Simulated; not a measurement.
According to r²SCAN in a plane-wave PAW code, ZrB2 in the hexagonal phase (P6/mmm; Zr on 1a, B on 2d) relaxes to a = 3.167 Å, c = 3.552 Å. Its formation energy from the elements is -1.07 eV/atom, with no fitted shifts.

Electronic character: metallic (no gap).

Measured, for comparison: a (Å) 3.170 [room temperature; as given in Yanhui Zhang, Alessandro Lunghi, Stefano Sanvito, Acta Materialia (2020), arXiv:1911.03307] against 3.167; c (Å) 3.532 [room temperature; as given in Yanhui Zhang, Alessandro Lunghi, Stefano Sanvito, Acta Materialia (2020), arXiv:1911.03307] against 3.552; ΔH_f (eV/atom) -1.11 [room temperature; 298 K; as given in Amanda Wang, Ryan Kingsbury, Matthew McDermott et al., Scientific Reports (2021), doi:10.1038/s41598-021-94550-5] against -1.07. The calculation is for a static lattice.

Symmetry was held in the r²SCAN relaxation. No spin polarisation was allowed. The references are the lowest solids computed at this level, not always the standard phases. Scalar-relativistic: spin–orbit coupling is off unless named, which matters more the heavier the elements.

Potentials: the later of the program's two PAW sets.
